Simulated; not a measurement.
## Formation enthalpy of some carbides

Method: rVV10 (unnamed code, plane waves, PAW). References are measured values at room or unstated temperature, uncorrected unless marked, so that the deviations hold thermal and zero-point effects besides the level's error. The table is a random draw of 6 from 7 solids with such references.

Values in eV/atom.

```tsv
solid	reference	rVV10	deviation (eV/atom)
hexagonal WC	-0.210	-0.068	+0.142
rock-salt TaC	-0.747	-0.516	+0.231
rock-salt TiC	-0.956	-0.796	+0.160
rock-salt NbC	-0.733	-0.477	+0.256
rock-salt ZrC	-1.019	-0.832	+0.187
rock-salt HfC	-1.171	-0.875	+0.296
```

Over these 6 solids the mean deviation is +0.212 eV/atom, the mean absolute deviation 0.212 eV/atom (median 0.209 eV/atom), and the worst case rock-salt HfC at +0.296 eV/atom; the value is too high in 6 of 6 cases. Over all 7, from unrounded values, the mean deviation is +0.211 eV/atom and the mean absolute deviation 0.211 eV/atom (median 0.205 eV/atom).

Spin–orbit coupling is left out, also for the solids with elements from indium on (hexagonal WC, rock-salt TaC, rock-salt HfC); its size isn't shown.

Formation is from the elements' reference phases, gases as molecules.

Differences are worked out from the printed values.

The solid named is at each level's own relaxed cell; a reference phase can be a single point on another level's cell. The unnamed code's density-functional and Hartree–Fock values are scalar-relativistic unless marked +SOC, with PAW data made under PBE.

Run without spin polarisation: hexagonal WC, rock-salt TaC, rock-salt NbC, rock-salt HfC.

Not in this set, of the carbides with a reference value in our tables and a result at some level: 14 for a reference of another kind, counted apart; 7 for no value at rVV10 (not run, a failed fit, an unstable or unbound cell, or a value held back for tests); 1 for sources at odds. These can be a level's best or worst cases. At least 3 more with a reference value are held back for tests. Solids without a released value at any level aren't counted. Sums of energies from LAMMPS, tight-binding programs and other DFT programs aren't taken. Layered and molecular crystals are counted apart.

References as tabulated in Wang et al. (2021), doi:10.1038/s41598-021-94550-5.
